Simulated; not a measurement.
# BH₂− (triplet): from Hartree-Fock to the top rungs at distance B1–H2 = 1.360 Å, 6-31++G**

How much of the correlation energy of BH₂− (triplet) does each wave-function method recover here?

The runs use an electronic-structure code, Gaussian basis; 6-31++G**, core rule «outside noble gas», up to 1 orbitals frozen.

Plan: UHF; CCSD(T) on ROHF; CCSD(T) on UHF; BCCD(T) on ROHF; CISD; CCSDT(Q) on ROHF; CCSDT(Q) on UHF; CASSCF and MRCISD+Q, 4 electrons in 4 orbitals; CASSCF and NEVPT2, 4 electrons in 4 orbitals; CASSCF and MRCISD+Q, 6 electrons in 6 orbitals; CASSCF and MRCISD+Q(relaxed), 6 electrons in 6 orbitals; CASSCF and NEVPT2, 6 electrons in 6 orbitals; Full CI.

16 further runs of the same task are left out: 3 for a known fault of the program, 13 that didn't finish.

## 1. The system

The geometry derives from a PBE0/def2-TZVPD stationary point (not a proven minimum). One bond is set to the value named and the two fragments are kept rigid.

3 atoms, charge -1, spin multiplicity 3.

Atoms are counted from 1 here; the program's logs count them from 0.

Bond lengths: B1–H2 1.360 Å, B1–H3 1.209 Å. Angles: H2–B1–H3 128.9°.

In the tables R marks a restricted open-shell determinant and U an unrestricted one; 'pair' is the active space of 4 electrons in 4 orbitals; 'valence' is the active space of 6 electrons in 6 orbitals; energies count from the table's Hartree-Fock row.

## 2. UHF

Input file in.yaml:

```yaml
crystal:
  periodic: [false, false, false]
  atoms:
    - {symbol: B, position_ang: [0.000000, -0.087003, 0.010699]}
    - {symbol: H, position_ang: [0.000000, 0.499104, -1.216525]}
    - {symbol: H, position_ang: [0.000000, 0.434081, 1.101772]}
basis:
  gaussian: {orbitals: "6-31++G**"}
total_charge: -1
magnetization: {spin_polarized: true, initial_magnetization: 2}
hamiltonian: {xc: hf}
output: {orbitals: {seedname: orbitals}}
```

Started as:

```console
$ dft run in.yaml --threads 1 --pin off --events-out ev --progress --plain --max-ram 2393MiB
```

Standard output:

```text
Functional definition: HF
  name "HF"
  cite "Fock, Z. Phys. 61, 126 (1930) doi:10.1007/BF01340294"
  parent pbe
  exchange = exact_x
  correlation = 0
349 factors; their error is unknown
mean field evaluation 1: about -698.4787 eV, gradient 9.9e0 eV
mean field evaluation 2: about -699.8319 eV, gradient 4.4e0 eV
mean field evaluation 4: about -700.1168 eV, gradient 6.1e-1 eV
mean field evaluation 8: about -700.1283 eV, gradient 1.1e-1 eV
mean field evaluation 16: about -684.6641 eV, gradient 1.1e1 eV
mean field evaluation 32: about -700.1384 eV, gradient 1.5e-5 eV
mean field -700.13837885 eV, -25.7296108520 hartree, gradient 1.5e-5 eV, S^2 2.010677; 1 other end points of the search recorded, 0 dependent functions left out
reference -700.13837885 eV, -25.7296108520 hartree; 5, 3 occupied and 26, 28 virtual orbitals, 349 factors
Total energy: -700.13837885 eV, -25.7296108520 hartree
```

Wall time 0.09 s (1 thread of Arm Neoverse V2, shared host).

From the report: ⟨S²⟩ of the determinant 2.011 (pure triplet: 2.00).

## 3. CCSD(T) on ROHF

Edit in.yaml of step 2 so:

```diff
@@ -9,4 +9,3 @@
 total_charge: -1
-magnetization: {spin_polarized: true, initial_magnetization: 2}
-hamiltonian: {xc: hf}
-output: {orbitals: {seedname: orbitals}}
+magnetization: {spin_polarized: false, initial_magnetization: 2}
+correlation: {method: ccsd_t, electrons: outside_noble_gas}
```

Same command.

Standard output:

```text
Functional definition: HF
  name "HF"
  cite "Fock, Z. Phys. 61, 126 (1930) doi:10.1007/BF01340294"
  parent pbe
  exchange = exact_x
  correlation = 0
280 factors; integrals over basis functions are off by at most 1.2e-3 eV
mean field evaluation 1: about -697.4315 eV, gradient 1.6e1 eV
mean field evaluation 2: about -697.4425 eV, gradient 1.6e1 eV
mean field evaluation 4: about -699.9971 eV, gradient 2.1e0 eV
mean field evaluation 8: about -700.0762 eV, gradient 5.3e-3 eV
mean field evaluation 16: about -700.0075 eV, gradient 2.1e0 eV
mean field evaluation 32: about -697.8871 eV, gradient 4.5e0 eV
mean field evaluation 64: about -697.9797 eV, gradient 4.3e-1 eV
mean field -700.07623797 eV, -25.7273272168 hartree, gradient 2.1e-6 eV, S^2 2.000000; 1 other end points of the search recorded, 0 dependent functions left out
determinant -700.07623797 eV, -25.7273272168 hartree, with singles and doubles -702.82361597 eV, -25.8282914958 hartree
determinant -698.39422952 eV, -25.6655145462 hartree, with singles and doubles -700.92163764 eV, -25.7583950815 hartree
1 core orbitals not correlated: weight in the atoms' cores, before any rotation towards them, 1.000 or more for the frozen orbitals, at most 0.000 for the correlated occupied ones
reference -700.07623797 eV, -25.7273272168 hartree; 4, 2 occupied and 26, 28 virtual orbitals, 280 factors
second order -2.21325364 eV of doubles, -0.03242795 eV of singles
cycle   1  -2.74743865 eV  change   -6.1e-5 eV  update   3.5e-4
cycle   2  -2.74749627 eV  change   -5.8e-5 eV  update   2.2e-4
cycle   3  -2.74749251 eV  change    3.8e-6 eV  update   9.4e-5
cycle   4  -2.74746367 eV  change    2.9e-5 eV  update   3.4e-5
cycle   5  -2.74748335 eV  change   -2.0e-5 eV  update   9.9e-6
cycle   6  -2.74749112 eV  change   -7.8e-6 eV  update   2.7e-6
cycle   7  -2.74749169 eV  change   -5.7e-7 eV  update   1.2e-6
perturbative correction -0.06721760 eV, -0.0024702013 hartree
Total energy: -702.89094727 eV, -25.8307658754 hartree
```

Run time: 0.51 s. Hardware: 1 thread of Arm Neoverse V2, shared host.

From the report: correlation -2.8147 eV; T1 0.024; largest double amplitude 0.06.

## 4. CCSD(T) on UHF

Edit in.yaml of step 3 so:

```diff
@@ -9,3 +9,3 @@
 total_charge: -1
-magnetization: {spin_polarized: false, initial_magnetization: 2}
+magnetization: {spin_polarized: true, initial_magnetization: 2}
 correlation: {method: ccsd_t, electrons: outside_noble_gas}
```

Launched as before.

Standard output:

```text
Functional definition: HF
  name "HF"
  cite "Fock, Z. Phys. 61, 126 (1930) doi:10.1007/BF01340294"
  parent pbe
  exchange = exact_x
  correlation = 0
280 factors; integrals over basis functions are off by at most 1.2e-3 eV
mean field evaluation 1: about -698.4927 eV, gradient 9.9e0 eV
mean field evaluation 2: about -698.4922 eV, gradient 9.9e0 eV
mean field evaluation 4: about -700.0537 eV, gradient 1.8e0 eV
mean field evaluation 8: about -700.1384 eV, gradient 5.1e-3 eV
mean field evaluation 16: about -700.0547 eV, gradient 1.8e0 eV
mean field evaluation 32: about -698.4257 eV, gradient 6.2e-2 eV
mean field evaluation 64: about -698.2847 eV, gradient 2.7e-1 eV
mean field -700.13841472 eV, -25.7296121700 hartree, gradient 1.9e-6 eV, S^2 2.010678; 2 other end points of the search recorded, 0 dependent functions left out
determinant -700.13841472 eV, -25.7296121700 hartree, with singles and doubles -702.82425918 eV, -25.8283151333 hartree
determinant -698.42650041 eV, -25.6667004795 hartree, with singles and doubles -700.92224563 eV, -25.7584174249 hartree
1 core orbitals not correlated: weight in the atoms' cores, before any rotation towards them, 1.000 or more for the frozen orbitals, at most 0.000 for the correlated occupied ones
reference -700.13841472 eV, -25.7296121700 hartree; 4, 2 occupied and 26, 28 virtual orbitals, 280 factors
second order -2.19245892 eV of doubles, -0.00000000 eV of singles
cycle   1  -2.68588232 eV  change   -3.8e-5 eV  update   3.3e-4
cycle   2  -2.68591903 eV  change   -3.7e-5 eV  update   2.1e-4
cycle   3  -2.68591507 eV  change    4.0e-6 eV  update   9.2e-5
cycle   4  -2.68589673 eV  change    1.8e-5 eV  update   3.1e-5
cycle   5  -2.68591343 eV  change   -1.7e-5 eV  update   8.7e-6
cycle   6  -2.68592030 eV  change   -6.9e-6 eV  update   2.7e-6
perturbative correction -0.06684896 eV, -0.0024566538 hartree
Total energy: -702.89118397 eV, -25.8307745743 hartree
```

Wall time 0.51 s (1 thread of Arm Neoverse V2, shared host).

From the report: ⟨S²⟩ of the determinant 2.011 (pure triplet: 2.00); correlation -2.7528 eV; T1 0.016; largest double amplitude 0.06.

## 5. BCCD(T) on ROHF

Edit in.yaml of step 4 so:

```diff
@@ -9,3 +9,3 @@
 total_charge: -1
-magnetization: {spin_polarized: true, initial_magnetization: 2}
-correlation: {method: ccsd_t, electrons: outside_noble_gas}
+magnetization: {spin_polarized: false, initial_magnetization: 2}
+correlation: {method: bccd_t, electrons: outside_noble_gas}
```

The command is unchanged.

Standard output:

```text
Functional definition: HF
  name "HF"
  cite "Fock, Z. Phys. 61, 126 (1930) doi:10.1007/BF01340294"
  parent pbe
  exchange = exact_x
  correlation = 0
280 factors; integrals over basis functions are off by at most 1.2e-3 eV
mean field evaluation 1: about -697.4315 eV, gradient 1.6e1 eV
mean field evaluation 2: about -697.4425 eV, gradient 1.6e1 eV
mean field evaluation 4: about -699.9971 eV, gradient 2.1e0 eV
mean field evaluation 8: about -700.0762 eV, gradient 5.3e-3 eV
mean field evaluation 16: about -700.0075 eV, gradient 2.1e0 eV
mean field evaluation 32: about -697.8871 eV, gradient 4.5e0 eV
mean field evaluation 64: about -697.9797 eV, gradient 4.3e-1 eV
mean field -700.07623797 eV, -25.7273272168 hartree, gradient 2.1e-6 eV, S^2 2.000000; 1 other end points of the search recorded, 0 dependent functions left out
determinant -700.07623797 eV, -25.7273272168 hartree, with singles and doubles -702.82361597 eV, -25.8282914958 hartree
determinant -698.39422952 eV, -25.6655145462 hartree, with singles and doubles -700.92163764 eV, -25.7583950815 hartree
1 core orbitals not correlated: weight in the atoms' cores, before any rotation towards them, 1.000 or more for the frozen orbitals, at most 0.000 for the correlated occupied ones
reference -700.07623797 eV, -25.7273272168 hartree; 4, 2 occupied and 26, 28 virtual orbitals, 280 factors
second order -2.21325364 eV of doubles, -0.03242795 eV of singles
cycle   1  -2.74544622 eV  change    1.9e-3 eV  update   4.0e-3
cycle   2  -2.74350153 eV  change    1.9e-3 eV  update   1.7e-3
cycle   3  -2.74307443 eV  change    4.3e-4 eV  update   1.1e-3
cycle   4  -2.74311614 eV  change   -4.2e-5 eV  update   3.7e-4
cycle   5  -2.74310717 eV  change    9.0e-6 eV  update   1.1e-4
cycle   6  -2.74311393 eV  change   -6.8e-6 eV  update   3.6e-5
cycle   7  -2.74312354 eV  change   -9.6e-6 eV  update   1.2e-5
cycle   8  -2.74312585 eV  change   -2.3e-6 eV  update   4.4e-6
perturbative correction -0.07139606 eV, -0.0026237567 hartree
Total energy: -702.89075988 eV, -25.8307589891 hartree
```

Wall time 0.63 s (1 thread of Arm Neoverse V2, shared host).

From the report: correlation -2.8145 eV; largest double amplitude 0.06.

## 6. CISD

Edit in.yaml of step 5 so:

```diff
@@ -10,2 +10,2 @@
 magnetization: {spin_polarized: false, initial_magnetization: 2}
-correlation: {method: bccd_t, electrons: outside_noble_gas}
+correlation: {active_space: {ras: {orbitals: [2, 2, 26], electrons: 6, max_holes: 2, max_particles: 2}, fixed_orbitals: true}}
```

Launched as before.

Standard output:

```text
Functional definition: HF
  name "HF"
  cite "Fock, Z. Phys. 61, 126 (1930) doi:10.1007/BF01340294"
  parent pbe
  exchange = exact_x
  correlation = 0
280 factors; integrals over basis functions are off by at most 1.2e-3 eV
mean field evaluation 1: about -697.4315 eV, gradient 1.6e1 eV
mean field evaluation 2: about -697.4425 eV, gradient 1.6e1 eV
mean field evaluation 4: about -699.9971 eV, gradient 2.1e0 eV
mean field evaluation 8: about -700.0762 eV, gradient 5.3e-3 eV
mean field -700.07623797 eV, -25.7273272168 hartree, gradient 2.1e-6 eV, S^2 2.000000; 0 other end points of the search recorded, 0 dependent functions left out
reference -700.07623797 eV, -25.7273272168 hartree; 5, 3 occupied and 26, 28 virtual orbitals, 280 factors
state -702.75000715 eV, -25.8255864218 hartree
Total energy: -702.75000715 eV, -25.8255864218 hartree
```

Wall time 0.45 s (1 thread of Arm Neoverse V2, shared host).

From the report: 14,070 determinants.

## 7. CCSDT(Q) on ROHF

Edit in.yaml of step 6 so:

```diff
@@ -10,2 +10,2 @@
 magnetization: {spin_polarized: false, initial_magnetization: 2}
-correlation: {active_space: {ras: {orbitals: [2, 2, 26], electrons: 6, max_holes: 2, max_particles: 2}, fixed_orbitals: true}}
+correlation: {method: ccsdt_q, electrons: outside_noble_gas}
```

Same command.

Standard output:

```text
Functional definition: HF
  name "HF"
  cite "Fock, Z. Phys. 61, 126 (1930) doi:10.1007/BF01340294"
  parent pbe
  exchange = exact_x
  correlation = 0
494 factors; integrals over basis functions are off by at most 2.2e-7 eV
mean field evaluation 1: about -697.4315 eV, gradient 1.6e1 eV
mean field evaluation 2: about -697.4425 eV, gradient 1.6e1 eV
mean field evaluation 4: about -699.9971 eV, gradient 2.1e0 eV
mean field evaluation 8: about -700.0762 eV, gradient 5.3e-3 eV
mean field evaluation 16: about -700.0075 eV, gradient 2.1e0 eV
mean field evaluation 32: about -697.8871 eV, gradient 4.5e0 eV
mean field evaluation 64: about -697.9797 eV, gradient 4.3e-1 eV
mean field -700.07624874 eV, -25.7273276123 hartree, gradient 2.1e-6 eV, S^2 2.000000; 1 other end points of the search recorded, 0 dependent functions left out
determinant -700.07624874 eV, -25.7273276123 hartree, with singles and doubles -702.82362177 eV, -25.8282917091 hartree
determinant -698.39423735 eV, -25.6655148341 hartree, with singles and doubles -700.92164064 eV, -25.7583951917 hartree
1 core orbitals not correlated: weight in the atoms' cores, before any rotation towards them, 1.000 or more for the frozen orbitals, at most 0.000 for the correlated occupied ones
reference -700.07624874 eV, -25.7273276123 hartree; 4, 2 occupied and 26, 28 virtual orbitals, 494 factors
second order -2.21327365 eV of doubles, -0.03242722 eV of singles
cycle   1  -2.59775764 eV  change   -3.5e-1 eV  update   5.4e-2
cycle   2  -2.79674361 eV  change   -2.0e-1 eV  update   2.5e-2
cycle   3  -2.83002636 eV  change   -3.3e-2 eV  update   1.0e-2
cycle   4  -2.83162434 eV  change   -1.6e-3 eV  update   5.0e-3
cycle   5  -2.83056099 eV  change    1.1e-3 eV  update   1.8e-3
cycle   6  -2.83033330 eV  change    2.3e-4 eV  update   8.6e-4
cycle   7  -2.83061554 eV  change   -2.8e-4 eV  update   3.1e-4
cycle   8  -2.83068205 eV  change   -6.7e-5 eV  update   1.3e-4
cycle   9  -2.83063778 eV  change    4.4e-5 eV  update   5.4e-5
cycle  10  -2.83060854 eV  change    2.9e-5 eV  update   2.4e-5
cycle  11  -2.83061996 eV  change   -1.1e-5 eV  update   1.0e-5
cycle  12  -2.83062347 eV  change   -3.5e-6 eV  update   5.2e-6
cycle  13  -2.83062618 eV  change   -2.7e-6 eV  update   2.4e-6
cycle  14  -2.83062531 eV  change    8.8e-7 eV  update   1.1e-6
cycle  15  -2.83062486 eV  change    4.5e-7 eV  update   4.6e-7
perturbative correction -0.00164044 eV, -0.0000602849 hartree
Total energy: -702.90851403 eV, -25.8314114421 hartree
```

Wall time 4.2 s (1 thread of Arm Neoverse V2, shared host).

From the report: correlation -2.8323 eV; T1 0.024; largest double amplitude 0.07.

## 8. CCSDT(Q) on UHF

Edit in.yaml of step 7 so:

```diff
@@ -9,3 +9,3 @@
 total_charge: -1
-magnetization: {spin_polarized: false, initial_magnetization: 2}
+magnetization: {spin_polarized: true, initial_magnetization: 2}
 correlation: {method: ccsdt_q, electrons: outside_noble_gas}
```

Launched as before.

Standard output:

```text
Functional definition: HF
  name "HF"
  cite "Fock, Z. Phys. 61, 126 (1930) doi:10.1007/BF01340294"
  parent pbe
  exchange = exact_x
  correlation = 0
494 factors; integrals over basis functions are off by at most 2.2e-7 eV
mean field evaluation 1: about -698.4927 eV, gradient 9.9e0 eV
mean field evaluation 2: about -698.4922 eV, gradient 9.9e0 eV
mean field evaluation 4: about -700.0538 eV, gradient 1.8e0 eV
mean field evaluation 8: about -700.1384 eV, gradient 5.1e-3 eV
mean field evaluation 16: about -700.0547 eV, gradient 1.8e0 eV
mean field evaluation 32: about -698.4257 eV, gradient 6.2e-2 eV
mean field evaluation 64: about -698.2847 eV, gradient 2.7e-1 eV
mean field -700.13842364 eV, -25.7296124979 hartree, gradient 1.9e-6 eV, S^2 2.010677; 2 other end points of the search recorded, 0 dependent functions left out
determinant -700.13842364 eV, -25.7296124979 hartree, with singles and doubles -702.82426488 eV, -25.8283153429 hartree
determinant -698.42650812 eV, -25.6667007628 hartree, with singles and doubles -700.92224881 eV, -25.7584175414 hartree
1 core orbitals not correlated: weight in the atoms' cores, before any rotation towards them, 1.000 or more for the frozen orbitals, at most 0.000 for the correlated occupied ones
reference -700.13842364 eV, -25.7296124979 hartree; 4, 2 occupied and 26, 28 virtual orbitals, 494 factors
second order -2.19247848 eV of doubles, -0.00000000 eV of singles
cycle   1  -2.53763892 eV  change   -3.5e-1 eV  update   5.3e-2
cycle   2  -2.73119972 eV  change   -1.9e-1 eV  update   2.5e-2
cycle   3  -2.76614468 eV  change   -3.5e-2 eV  update   1.0e-2
cycle   4  -2.76926989 eV  change   -3.1e-3 eV  update   4.8e-3
cycle   5  -2.76871346 eV  change    5.6e-4 eV  update   1.6e-3
cycle   6  -2.76858052 eV  change    1.3e-4 eV  update   7.9e-4
cycle   7  -2.76884310 eV  change   -2.6e-4 eV  update   3.3e-4
cycle   8  -2.76890474 eV  change   -6.2e-5 eV  update   1.5e-4
cycle   9  -2.76883648 eV  change    6.8e-5 eV  update   6.4e-5
cycle  10  -2.76880709 eV  change    2.9e-5 eV  update   2.5e-5
cycle  11  -2.76881856 eV  change   -1.1e-5 eV  update   1.1e-5
cycle  12  -2.76882232 eV  change   -3.8e-6 eV  update   5.6e-6
cycle  13  -2.76882560 eV  change   -3.3e-6 eV  update   2.7e-6
cycle  14  -2.76882485 eV  change    7.5e-7 eV  update   1.3e-6
cycle  15  -2.76882449 eV  change    3.6e-7 eV  update   5.4e-7
perturbative correction -0.00176657 eV, -0.0000649201 hartree
Total energy: -702.90901470 eV, -25.8314298413 hartree
```

Wall time 3.9 s (1 thread of Arm Neoverse V2, shared host).

From the report: ⟨S²⟩ of the determinant 2.011 (pure triplet: 2.00); correlation -2.7706 eV; T1 0.017; largest double amplitude 0.07.

## 9. CASSCF and MRCISD+Q, 4 electrons in 4 orbitals

Edit in.yaml of step 8 so:

```diff
@@ -9,3 +9,3 @@
 total_charge: -1
-magnetization: {spin_polarized: true, initial_magnetization: 2}
-correlation: {method: ccsdt_q, electrons: outside_noble_gas}
+magnetization: {spin_polarized: false, initial_magnetization: 2}
+correlation: {method: fic_mrcisd_q, electrons: outside_noble_gas, active_space: {window: {electrons: 4, orbitals: 4}}}
```

Same command.

Standard output:

```text
Functional definition: HF
  name "HF"
  cite "Fock, Z. Phys. 61, 126 (1930) doi:10.1007/BF01340294"
  parent pbe
  exchange = exact_x
  correlation = 0
280 factors; integrals over basis functions are off by at most 1.2e-3 eV
mean field evaluation 1: about -697.4315 eV, gradient 1.6e1 eV
mean field evaluation 2: about -697.4425 eV, gradient 1.6e1 eV
mean field evaluation 4: about -699.9971 eV, gradient 2.1e0 eV
mean field evaluation 8: about -700.0762 eV, gradient 5.3e-3 eV
mean field -700.07623797 eV, -25.7273272168 hartree, gradient 2.1e-6 eV, S^2 2.000000; 0 other end points of the search recorded, 0 dependent functions left out
reference -700.07623797 eV, -25.7273272168 hartree; 5, 3 occupied and 26, 28 virtual orbitals, 280 factors
state -700.52697363 eV, -25.7438914468 hartree
contracted CI cycle   1: correlation 0.00000000 eV, 0.0000000000 hartree, residual 1.22e1 eV
contracted CI cycle   2: correlation -2.14541684 eV, -0.0788426148 hartree, residual 2.25e0 eV
contracted CI cycle   3: correlation -2.24201735 eV, -0.0823926178 hartree, residual 6.75e-1 eV
contracted CI cycle   4: correlation -2.25275421 eV, -0.0827871902 hartree, residual 2.46e-1 eV
contracted CI cycle   5: correlation -2.25407591 eV, -0.0828357618 hartree, residual 9.39e-2 eV
contracted CI cycle   6: correlation -2.25425523 eV, -0.0828423516 hartree, residual 4.03e-2 eV
contracted CI cycle   7: correlation -2.25428584 eV, -0.0828434768 hartree, residual 1.47e-2 eV
contracted CI cycle   8: correlation -2.25429058 eV, -0.0828436509 hartree, residual 5.72e-3 eV
contracted CI cycle   9: correlation -2.25429127 eV, -0.0828436763 hartree, residual 2.21e-3 eV
contracted CI cycle  10: correlation -2.25429137 eV, -0.0828436800 hartree, residual 9.05e-4 eV
state -700.52697363 eV, -25.7438914468 hartree; corrected -702.89589948 eV, -25.8309478659 hartree
Total energy: -702.89589948 eV, -25.8309478659 hartree
```

Run time: 0.39 s. Hardware: 1 thread of Arm Neoverse V2, shared host.

From the report: 18 determinants; active occupations 1.97, 1.00, 1.00, 0.03.

## 10. CASSCF and NEVPT2, 4 electrons in 4 orbitals

Edit in.yaml of step 9 so:

```diff
@@ -10,2 +10,2 @@
 magnetization: {spin_polarized: false, initial_magnetization: 2}
-correlation: {method: fic_mrcisd_q, electrons: outside_noble_gas, active_space: {window: {electrons: 4, orbitals: 4}}}
+correlation: {method: sc_nevpt2, electrons: outside_noble_gas, active_space: {window: {electrons: 4, orbitals: 4}}}
```

Launched as before.

Standard output:

```text
Functional definition: HF
  name "HF"
  cite "Fock, Z. Phys. 61, 126 (1930) doi:10.1007/BF01340294"
  parent pbe
  exchange = exact_x
  correlation = 0
280 factors; integrals over basis functions are off by at most 1.2e-3 eV
mean field evaluation 1: about -697.4315 eV, gradient 1.6e1 eV
mean field evaluation 2: about -697.4425 eV, gradient 1.6e1 eV
mean field evaluation 4: about -699.9971 eV, gradient 2.1e0 eV
mean field evaluation 8: about -700.0762 eV, gradient 5.3e-3 eV
mean field -700.07623797 eV, -25.7273272168 hartree, gradient 2.1e-6 eV, S^2 2.000000; 0 other end points of the search recorded, 0 dependent functions left out
reference -700.07623797 eV, -25.7273272168 hartree; 5, 3 occupied and 26, 28 virtual orbitals, 280 factors
state -700.52697363 eV, -25.7438914468 hartree
state -700.52697363 eV, -25.7438914468 hartree; corrected -702.32505301 eV, -25.8099696452 hartree
Total energy: -702.32505301 eV, -25.8099696452 hartree
```

It took 0.18 s on 1 thread of Arm Neoverse V2, shared host.

From the report: 18 determinants; active occupations 1.97, 1.00, 1.00, 0.03.

[end of part 1 of 2]
